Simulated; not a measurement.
# BH4 (doublet): from Hartree-Fock to the top rungs at distance B1–H4 along a hydrogen transfer = 1.339 Å, 6-31G

How much of the correlation energy of BH4 (doublet) does each wave-function method recover here?

Program: an electronic-structure code, Gaussian basis. Level of theory: 6-31G, core rule «outside noble gas», up to 1 orbitals frozen. These are calculated values, not measurements.

The runs, in order: UHF; CCSD(T) on ROHF; CCSD(T) on UHF; BCCD(T) on ROHF; CISD; CCSDT(Q) on ROHF; CCSDT(Q) on UHF; CISDTQ; CCSDTQ on ROHF; CCSDTQ on UHF; CASSCF and MRCISD+Q, 3 electrons in 3 orbitals; CASSCF and NEVPT2, 3 electrons in 3 orbitals; CASSCF and MRCISD+Q, 7 electrons in 8 orbitals; CASSCF and NEVPT2, 7 electrons in 8 orbitals; Full CI.

10 further runs of the same task are left out: 1 that didn't finish, 9 set aside as unsound or not needed.

### 1 The system

The geometry derives from fragments relaxed apart (PBE0/def2-TZVP) and kept rigid, so it is no stationary point. A hydrogen atom is moved between rigid fragments.

5 atoms, charge 0, spin multiplicity 2.

Atoms are counted from 1 here; the program's logs count them from 0.

Bond lengths: B1–H2 1.193 Å, B1–H3 1.193 Å, B1–H4 1.339 Å. Angles: H2–B1–H3 120.0°, H2–B1–H4 120.0°, H3–B1–H4 120.0°.

In the tables R marks a restricted open-shell determinant and U an unrestricted one; 'valence' is the active space of 7 electrons in 8 orbitals; 'pair' is the active space of 3 electrons in 3 orbitals; energies count from the table's Hartree-Fock row.

### 2 UHF

in.yaml reads:

```yaml
crystal:
  periodic: [false, false, false]
  atoms:
    - {symbol: B, position_ang: [-0.176189, 0.000000, 0.000000]}
    - {symbol: H, position_ang: [-0.772923, 1.033571, 0.000000]}
    - {symbol: H, position_ang: [-0.772922, -1.033571, 0.000000]}
    - {symbol: H, position_ang: [1.162811, 0.000000, 0.000000]}
    - {symbol: H, position_ang: [2.272811, 0.000000, 0.000000]}
basis:
  gaussian: {orbitals: 6-31G}
magnetization: {spin_polarized: true, initial_magnetization: 1}
hamiltonian: {xc: hf}
output: {orbitals: {seedname: orbitals}}
```

On the command line:

```console
$ dft run in.yaml --threads 1 --pin off --events-out ev --progress --plain --max-ram 2393MiB
```

The log of the run:

```text
Functional definition: HF
  name "HF"
  cite "Fock, Z. Phys. 61, 126 (1930) doi:10.1007/BF01340294"
  parent pbe
  exchange = exact_x
  correlation = 0
254 factors; integrals over basis functions are off by at most 4.9e-4 eV
mean field evaluation 1: about -729.5084 eV, gradient 8.0e0 eV
mean field evaluation 2: about -729.5040 eV, gradient 8.0e0 eV
mean field evaluation 4: about -730.4439 eV, gradient 1.3e0 eV
mean field evaluation 8: about -730.4825 eV, gradient 7.8e-3 eV
mean field -730.48246140 eV, -26.8447353178 hartree, gradient 1.5e-5 eV, S^2 0.769024; 0 other end points of the search recorded, 0 dependent functions left out
reference -730.48246140 eV, -26.8447353178 hartree; 5, 4 occupied and 12, 13 virtual orbitals, 254 factors
Total energy: -730.48246140 eV, -26.8447353178 hartree
```

Run time: 0.06 s. Hardware: 1 thread of Arm Neoverse V2, shared host.

From the report: ⟨S²⟩ of the determinant 0.769 (pure doublet: 0.75).

### 3 CCSD(T) on ROHF

Changes to in.yaml since step 2:

```diff
@@ -10,4 +10,3 @@
   gaussian: {orbitals: 6-31G}
-magnetization: {spin_polarized: true, initial_magnetization: 1}
-hamiltonian: {xc: hf}
-output: {orbitals: {seedname: orbitals}}
+magnetization: {spin_polarized: false, initial_magnetization: 1}
+correlation: {method: ccsd_t, electrons: outside_noble_gas}
```

The command is unchanged.

The log of the run, shortened:

```text
Functional definition: HF
  name "HF"
  cite "Fock, Z. Phys. 61, 126 (1930) doi:10.1007/BF01340294"
  parent pbe
[...]
254 factors; integrals over basis functions are off by at most 4.9e-4 eV
[...]
mean field -730.34259127 eV, -26.8395951850 hartree, gradient 2.1e-6 eV, S^2 0.750000; 4 other end points of the search recorded, 0 dependent functions left out
[...]
determinant -730.34259127 eV, -26.8395951850 hartree, with singles and doubles -732.60519296 eV, -26.9227442638 hartree
determinant -727.68192166 eV, -26.7418173803 hartree, with singles and doubles -730.51864261 eV, -26.8460649524 hartree
1 core orbitals not correlated: weight in the atoms' cores, before any rotation towards them, 1.000 or more for the frozen orbitals, at most 0.000 for the correlated occupied ones
reference -730.34259127 eV, -26.8395951850 hartree; 4, 3 occupied and 12, 13 virtual orbitals, 254 factors
second order -1.63692780 eV of doubles, -0.06773964 eV of singles
cycle   1  -2.26267432 eV  change   -7.3e-5 eV  update   1.7e-4
[...]
cycle   6  -2.26273188 eV  change   -5.9e-6 eV  update   1.4e-6
perturbative correction -0.02909336 eV, -0.0010691614 hartree
Total energy: -732.63441651 eV, -26.9238182092 hartree
```

Run time: 0.3 s. Hardware: 1 thread of Arm Neoverse V2, shared host.

From the report: correlation -2.2918 eV; T1 0.023; largest double amplitude 0.05.

### 4 CCSD(T) on UHF

Changes to in.yaml since step 3:

```diff
@@ -10,3 +10,3 @@
   gaussian: {orbitals: 6-31G}
-magnetization: {spin_polarized: false, initial_magnetization: 1}
+magnetization: {spin_polarized: true, initial_magnetization: 1}
 correlation: {method: ccsd_t, electrons: outside_noble_gas}
```

The command is unchanged.

The log of the run, shortened:

```text
Functional definition: HF
  name "HF"
  cite "Fock, Z. Phys. 61, 126 (1930) doi:10.1007/BF01340294"
  parent pbe
[...]
254 factors; integrals over basis functions are off by at most 4.9e-4 eV
[...]
mean field -730.48246140 eV, -26.8447353178 hartree, gradient 2.1e-6 eV, S^2 0.769024; 2 other end points of the search recorded, 0 dependent functions left out
determinant -730.48246140 eV, -26.8447353178 hartree, with singles and doubles -732.60669959 eV, -26.9227996311 hartree
determinant -727.79466140 eV, -26.7459604895 hartree, with singles and doubles -730.51845548 eV, -26.8460580758 hartree
1 core orbitals not correlated: weight in the atoms' cores, before any rotation towards them, 1.000 or more for the frozen orbitals, at most 0.000 for the correlated occupied ones
reference -730.48246140 eV, -26.8447353178 hartree; 4, 3 occupied and 12, 13 virtual orbitals, 254 factors
second order -1.58146655 eV of doubles, -0.00000000 eV of singles
cycle   1  -2.12437229 eV  change   -1.3e-4 eV  update   2.5e-4
[...]
cycle   6  -2.12450353 eV  change   -5.2e-6 eV  update   9.8e-7
perturbative correction -0.02751505 eV, -0.0010111595 hartree
Total energy: -732.63447998 eV, -26.9238205418 hartree
```

It took 0.27 s on 1 thread of Arm Neoverse V2, shared host.

From the report: ⟨S²⟩ of the determinant 0.769 (pure doublet: 0.75); correlation -2.1520 eV; T1 0.010; largest double amplitude 0.05.

### 5 BCCD(T) on ROHF

Changes to in.yaml since step 4:

```diff
@@ -10,3 +10,3 @@
   gaussian: {orbitals: 6-31G}
-magnetization: {spin_polarized: true, initial_magnetization: 1}
-correlation: {method: ccsd_t, electrons: outside_noble_gas}
+magnetization: {spin_polarized: false, initial_magnetization: 1}
+correlation: {method: bccd_t, electrons: outside_noble_gas}
```

Same command.

The log of the run, shortened:

```text
Functional definition: HF
  name "HF"
  cite "Fock, Z. Phys. 61, 126 (1930) doi:10.1007/BF01340294"
  parent pbe
[...]
254 factors; integrals over basis functions are off by at most 4.9e-4 eV
[...]
mean field -730.34259127 eV, -26.8395951850 hartree, gradient 2.1e-6 eV, S^2 0.750000; 4 other end points of the search recorded, 0 dependent functions left out
[...]
determinant -730.34259127 eV, -26.8395951850 hartree, with singles and doubles -732.60519296 eV, -26.9227442638 hartree
determinant -727.68192166 eV, -26.7418173803 hartree, with singles and doubles -730.51864261 eV, -26.8460649524 hartree
1 core orbitals not correlated: weight in the atoms' cores, before any rotation towards them, 1.000 or more for the frozen orbitals, at most 0.000 for the correlated occupied ones
reference -730.34259127 eV, -26.8395951850 hartree; 4, 3 occupied and 12, 13 virtual orbitals, 254 factors
second order -1.63692780 eV of doubles, -0.06773964 eV of singles
cycle   1  -2.26596275 eV  change   -3.4e-3 eV  update   4.0e-3
[...]
cycle   8  -2.26352296 eV  change   -1.4e-6 eV  update   2.1e-6
perturbative correction -0.02837386 eV, -0.0010427201 hartree
Total energy: -732.63448808 eV, -26.9238208395 hartree
```

Run time: 0.36 s. Hardware: 1 thread of Arm Neoverse V2, shared host.

From the report: correlation -2.2919 eV; largest double amplitude 0.05.

### 6 CISD

Changes to in.yaml since step 5:

```diff
@@ -11,2 +11,2 @@
 magnetization: {spin_polarized: false, initial_magnetization: 1}
-correlation: {method: bccd_t, electrons: outside_noble_gas}
+correlation: {active_space: {ras: {orbitals: [3, 1, 12], electrons: 7, max_holes: 2, max_particles: 2}, fixed_orbitals: true}}
```

Launched as before.

The log of the run:

```text
Functional definition: HF
  name "HF"
  cite "Fock, Z. Phys. 61, 126 (1930) doi:10.1007/BF01340294"
  parent pbe
  exchange = exact_x
  correlation = 0
254 factors; integrals over basis functions are off by at most 4.9e-4 eV
mean field evaluation 1: about -729.4950 eV, gradient 9.3e0 eV
mean field evaluation 2: about -729.4905 eV, gradient 9.3e0 eV
mean field evaluation 4: about -730.2945 eV, gradient 1.2e0 eV
mean field evaluation 8: about -730.3426 eV, gradient 2.5e-2 eV
mean field evaluation 16: about -727.6842 eV, gradient 3.7e-3 eV
mean field evaluation 32: about -727.6819 eV, gradient 5.3e-5 eV
mean field -730.34259127 eV, -26.8395951850 hartree, gradient 2.1e-6 eV, S^2 0.750000; 3 other end points of the search recorded, 0 dependent functions left out
reference -730.34259127 eV, -26.8395951850 hartree; 5, 4 occupied and 12, 13 virtual orbitals, 254 factors
state -732.54073901 eV, -26.9203756248 hartree
Total energy: -732.54073901 eV, -26.9203756248 hartree
```

It took 0.3 s on 1 thread of Arm Neoverse V2, shared host.

From the report: 1,325 determinants.

### 7 CCSDT(Q) on ROHF

Changes to in.yaml since step 6:

```diff
@@ -11,2 +11,2 @@
 magnetization: {spin_polarized: false, initial_magnetization: 1}
-correlation: {active_space: {ras: {orbitals: [3, 1, 12], electrons: 7, max_holes: 2, max_particles: 2}, fixed_orbitals: true}}
+correlation: {method: ccsdt_q, electrons: outside_noble_gas}
```

Launched as before.

The log of the run, shortened:

```text
Functional definition: HF
  name "HF"
  cite "Fock, Z. Phys. 61, 126 (1930) doi:10.1007/BF01340294"
  parent pbe
[...]
385 factors; integrals over basis functions are off by at most 7.1e-8 eV
[...]
mean field -730.34260917 eV, -26.8395958430 hartree, gradient 2.0e-6 eV, S^2 0.750000; 4 other end points of the search recorded, 0 dependent functions left out
[...]
determinant -730.34260917 eV, -26.8395958430 hartree, with singles and doubles -732.60520809 eV, -26.9227448198 hartree
determinant -727.68193944 eV, -26.7418180340 hartree, with singles and doubles -730.51865714 eV, -26.8460654866 hartree
1 core orbitals not correlated: weight in the atoms' cores, before any rotation towards them, 1.000 or more for the frozen orbitals, at most 0.000 for the correlated occupied ones
reference -730.34260917 eV, -26.8395958430 hartree; 4, 3 occupied and 12, 13 virtual orbitals, 385 factors
second order -1.63695289 eV of doubles, -0.06773940 eV of singles
cycle   1  -2.08378119 eV  change   -3.8e-1 eV  update   4.8e-2
[...]
cycle  12  -2.30161259 eV  change   -1.6e-7 eV  update   7.2e-7
perturbative correction -0.00066072 eV, -0.0000242811 hartree
Total energy: -732.64488248 eV, -26.9242028268 hartree
```

It took 1.7 s on 1 thread of Arm Neoverse V2, shared host.

From the report: correlation -2.3023 eV; T1 0.024; largest double amplitude 0.05.

### 8 CCSDT(Q) on UHF

Changes to in.yaml since step 7:

```diff
@@ -10,3 +10,3 @@
   gaussian: {orbitals: 6-31G}
-magnetization: {spin_polarized: false, initial_magnetization: 1}
+magnetization: {spin_polarized: true, initial_magnetization: 1}
 correlation: {method: ccsdt_q, electrons: outside_noble_gas}
```

Launched as before.

The log of the run, shortened:

```text
Functional definition: HF
  name "HF"
  cite "Fock, Z. Phys. 61, 126 (1930) doi:10.1007/BF01340294"
  parent pbe
[...]
385 factors; integrals over basis functions are off by at most 7.1e-8 eV
[...]
mean field -730.48247792 eV, -26.8447359246 hartree, gradient 2.1e-6 eV, S^2 0.769024; 2 other end points of the search recorded, 0 dependent functions left out
determinant -730.48247792 eV, -26.8447359246 hartree, with singles and doubles -732.60671477 eV, -26.9228001892 hartree
determinant -727.79468117 eV, -26.7459612159 hartree, with singles and doubles -730.51846949 eV, -26.8460585905 hartree
1 core orbitals not correlated: weight in the atoms' cores, before any rotation towards them, 1.000 or more for the frozen orbitals, at most 0.000 for the correlated occupied ones
reference -730.48247792 eV, -26.8447359246 hartree; 4, 3 occupied and 12, 13 virtual orbitals, 385 factors
second order -1.58149104 eV of doubles, -0.00000000 eV of singles
cycle   1  -1.94550142 eV  change   -3.6e-1 eV  update   4.7e-2
[...]
cycle  12  -2.16182005 eV  change    4.9e-8 eV  update   6.4e-7
perturbative correction -0.00062551 eV, -0.0000229870 hartree
Total energy: -732.64492347 eV, -26.9242043330 hartree
```

It took 1.6 s on 1 thread of Arm Neoverse V2, shared host.

From the report: ⟨S²⟩ of the determinant 0.769 (pure doublet: 0.75); correlation -2.1624 eV; T1 0.010; largest double amplitude 0.05.

### 9 CISDTQ

Changes to in.yaml since step 8:

```diff
@@ -10,3 +10,3 @@
   gaussian: {orbitals: 6-31G}
-magnetization: {spin_polarized: true, initial_magnetization: 1}
-correlation: {method: ccsdt_q, electrons: outside_noble_gas}
+magnetization: {spin_polarized: false, initial_magnetization: 1}
+correlation: {active_space: {ras: {orbitals: [3, 1, 12], electrons: 7, max_holes: 4, max_particles: 4}, fixed_orbitals: true}}
```

The command is unchanged.

The log of the run:

```text
Functional definition: HF
  name "HF"
  cite "Fock, Z. Phys. 61, 126 (1930) doi:10.1007/BF01340294"
  parent pbe
  exchange = exact_x
  correlation = 0
254 factors; integrals over basis functions are off by at most 4.9e-4 eV
mean field evaluation 1: about -729.4950 eV, gradient 9.3e0 eV
mean field evaluation 2: about -729.4905 eV, gradient 9.3e0 eV
mean field evaluation 4: about -730.2945 eV, gradient 1.2e0 eV
mean field evaluation 8: about -730.3426 eV, gradient 2.5e-2 eV
mean field evaluation 16: about -727.6842 eV, gradient 3.7e-3 eV
mean field evaluation 32: about -727.6819 eV, gradient 5.3e-5 eV
mean field -730.34259127 eV, -26.8395951850 hartree, gradient 2.1e-6 eV, S^2 0.750000; 3 other end points of the search recorded, 0 dependent functions left out
reference -730.34259127 eV, -26.8395951850 hartree; 5, 4 occupied and 12, 13 virtual orbitals, 254 factors
state -732.64370562 eV, -26.9241595779 hartree
Total energy: -732.64370562 eV, -26.9241595779 hartree
```

Run time: 0.9 s. Hardware: 1 thread of Arm Neoverse V2, shared host.

From the report: 61,465 determinants.

### 10 CCSDTQ on ROHF

Changes to in.yaml since step 9:

```diff
@@ -11,2 +11,2 @@
 magnetization: {spin_polarized: false, initial_magnetization: 1}
-correlation: {active_space: {ras: {orbitals: [3, 1, 12], electrons: 7, max_holes: 4, max_particles: 4}, fixed_orbitals: true}}
+correlation: {method: ccsdtq, electrons: outside_noble_gas}
```

Same command.

The log of the run, shortened:

```text
Functional definition: HF
  name "HF"
  cite "Fock, Z. Phys. 61, 126 (1930) doi:10.1007/BF01340294"
  parent pbe
[...]
385 factors; integrals over basis functions are off by at most 7.1e-8 eV
[...]
mean field -730.34260917 eV, -26.8395958430 hartree, gradient 2.0e-6 eV, S^2 0.750000; 4 other end points of the search recorded, 0 dependent functions left out
[...]
determinant -730.34260917 eV, -26.8395958430 hartree, with singles and doubles -732.60520809 eV, -26.9227448198 hartree
determinant -727.68193944 eV, -26.7418180340 hartree, with singles and doubles -730.51865714 eV, -26.8460654866 hartree
1 core orbitals not correlated: weight in the atoms' cores, before any rotation towards them, 1.000 or more for the frozen orbitals, at most 0.000 for the correlated occupied ones
reference -730.34260917 eV, -26.8395958430 hartree; 4, 3 occupied and 12, 13 virtual orbitals, 385 factors
second order -1.63695289 eV of doubles, -0.06773940 eV of singles
cycle   1  -2.08378119 eV  change   -3.8e-1 eV  update   4.8e-2
[...]
cycle  14  -2.30247942 eV  change    3.9e-7 eV  update   3.5e-7
Total energy: -732.64508859 eV, -26.9242104012 hartree
```

It took 9 s on 1 thread of Arm Neoverse V2, shared host.

From the report: correlation -2.3025 eV; T1 0.024; largest double amplitude 0.05.

### 11 CCSDTQ on UHF

Changes to in.yaml since step 10:

```diff
@@ -10,3 +10,3 @@
   gaussian: {orbitals: 6-31G}
-magnetization: {spin_polarized: false, initial_magnetization: 1}
+magnetization: {spin_polarized: true, initial_magnetization: 1}
 correlation: {method: ccsdtq, electrons: outside_noble_gas}
```

Same command.

The log of the run, shortened:

```text
Functional definition: HF
  name "HF"
  cite "Fock, Z. Phys. 61, 126 (1930) doi:10.1007/BF01340294"
  parent pbe
[...]
385 factors; integrals over basis functions are off by at most 7.1e-8 eV
[...]
mean field -730.48247792 eV, -26.8447359246 hartree, gradient 2.1e-6 eV, S^2 0.769024; 2 other end points of the search recorded, 0 dependent functions left out
determinant -730.48247792 eV, -26.8447359246 hartree, with singles and doubles -732.60671477 eV, -26.9228001892 hartree
determinant -727.79468117 eV, -26.7459612159 hartree, with singles and doubles -730.51846949 eV, -26.8460585905 hartree
1 core orbitals not correlated: weight in the atoms' cores, before any rotation towards them, 1.000 or more for the frozen orbitals, at most 0.000 for the correlated occupied ones
reference -730.48247792 eV, -26.8447359246 hartree; 4, 3 occupied and 12, 13 virtual orbitals, 385 factors
second order -1.58149104 eV of doubles, -0.00000000 eV of singles
cycle   1  -1.94550142 eV  change   -3.6e-1 eV  update   4.7e-2
[...]
cycle  14  -2.16263164 eV  change    3.7e-7 eV  update   2.4e-7
Total energy: -732.64510956 eV, -26.9242111715 hartree
```

It took 9 s on 1 thread of Arm Neoverse V2, shared host.

From the report: ⟨S²⟩ of the determinant 0.769 (pure doublet: 0.75); correlation -2.1626 eV; T1 0.010; largest double amplitude 0.05.

### 12 CASSCF and MRCISD+Q, 3 electrons in 3 orbitals

Changes to in.yaml since step 11:

```diff
@@ -10,3 +10,3 @@
   gaussian: {orbitals: 6-31G}
-magnetization: {spin_polarized: true, initial_magnetization: 1}
-correlation: {method: ccsdtq, electrons: outside_noble_gas}
+magnetization: {spin_polarized: false, initial_magnetization: 1}
+correlation: {method: fic_mrcisd_q, electrons: outside_noble_gas, active_space: {window: {electrons: 3, orbitals: 3}}}
```

Same command.

The log of the run, shortened:

```text
Functional definition: HF
  name "HF"
  cite "Fock, Z. Phys. 61, 126 (1930) doi:10.1007/BF01340294"
  parent pbe
[...]
254 factors; integrals over basis functions are off by at most 4.9e-4 eV
[...]
mean field -730.34259127 eV, -26.8395951850 hartree, gradient 2.1e-6 eV, S^2 0.750000; 3 other end points of the search recorded, 0 dependent functions left out
reference -730.34259127 eV, -26.8395951850 hartree; 5, 4 occupied and 12, 13 virtual orbitals, 254 factors
state -730.89142953 eV, -26.8597646194 hartree
contracted CI cycle   1: correlation 0.00000000 eV, 0.0000000000 hartree, residual 9.43e0 eV
contracted CI cycle   2: correlation -1.63421682 eV, -0.0600563605 hartree, residual 1.54e0 eV
contracted CI cycle   3: correlation -1.68259991 eV, -0.0618344060 hartree, residual 3.75e-1 eV
contracted CI cycle   4: correlation -1.68559678 eV, -0.0619445391 hartree, residual 9.96e-2 eV
[...]
contracted CI cycle   4: correlation -2.07653627 eV, -0.0763113004 hartree, residual 1.38e-1 eV
contracted CI cycle   5: correlation -2.07718023 eV, -0.0763349655 hartree, residual 5.95e-2 eV
contracted CI cycle   6: correlation -2.07726700 eV, -0.0763381542 hartree, residual 1.90e-2 eV
contracted CI cycle   7: correlation -2.07727431 eV, -0.0763384228 hartree, residual 5.57e-3 eV
contracted CI cycle   8: correlation -2.07727501 eV, -0.0763384487 hartree, residual 1.45e-3 eV
contracted CI cycle   9: correlation -2.07727506 eV, -0.0763384504 hartree, residual 3.44e-4 eV
state -730.47388919 eV, -26.8444202948 hartree; corrected -732.65300709 eV, -26.9245014006 hartree
state -730.47388919 eV, -26.8444202948 hartree; corrected -732.65300709 eV, -26.9245014006 hartree
the orbitals are reached from a further start. From the first start the search ends at -730.89142953 eV, -26.8597646194 hartree
WARN: the results are in doubt because another end's mean lies 0.418 eV lower, and its corrected mean 0.015 eV higher
Total energy: -732.65300709 eV, -26.9245014006 hartree
In doubt: another end's mean lies 0.418 eV lower, and its corrected mean 0.015 eV higher
```

Wall time 0.6 s (1 thread of Arm Neoverse V2, shared host).

From the report: 4 determinants; active occupations 1.99, 1.00, 0.01. Mind the lines of doubt at the end of the log.

### 13 CASSCF and NEVPT2, 3 electrons in 3 orbitals

Changes to in.yaml since step 12:

```diff
@@ -11,2 +11,2 @@
 magnetization: {spin_polarized: false, initial_magnetization: 1}
-correlation: {method: fic_mrcisd_q, electrons: outside_noble_gas, active_space: {window: {electrons: 3, orbitals: 3}}}
+correlation: {method: sc_nevpt2, electrons: outside_noble_gas, active_space: {window: {electrons: 3, orbitals: 3}}}
```

The command is unchanged.

The log of the run, shortened:

```text
Functional definition: HF
  name "HF"
  cite "Fock, Z. Phys. 61, 126 (1930) doi:10.1007/BF01340294"
  parent pbe
[...]
254 factors; integrals over basis functions are off by at most 4.9e-4 eV
[...]
mean field -730.34259127 eV, -26.8395951850 hartree, gradient 2.1e-6 eV, S^2 0.750000; 3 other end points of the search recorded, 0 dependent functions left out
reference -730.34259127 eV, -26.8395951850 hartree; 5, 4 occupied and 12, 13 virtual orbitals, 254 factors
state -730.89142953 eV, -26.8597646194 hartree
state -730.89142953 eV, -26.8597646194 hartree; corrected -732.20389460 eV, -26.9079968208 hartree
state -730.72150516 eV, -26.8535200140 hartree
state -730.72150516 eV, -26.8535200140 hartree; corrected -732.11131305 eV, -26.9045945117 hartree
state -730.89142953 eV, -26.8597646194 hartree; corrected -732.20389460 eV, -26.9079968208 hartree
state -730.47388919 eV, -26.8444202948 hartree
state -730.47388919 eV, -26.8444202948 hartree; corrected -732.07652227 eV, -26.9033159743 hartree
state -730.89142953 eV, -26.8597646194 hartree; corrected -732.20389460 eV, -26.9079968208 hartree
Total energy: -732.20389460 eV, -26.9079968208 hartree
```

It took 0.21 s on 1 thread of Arm Neoverse V2, shared host.

From the report: 9 determinants; active occupations 1.97, 1.00, 0.03.

[end of part 1 of 2]
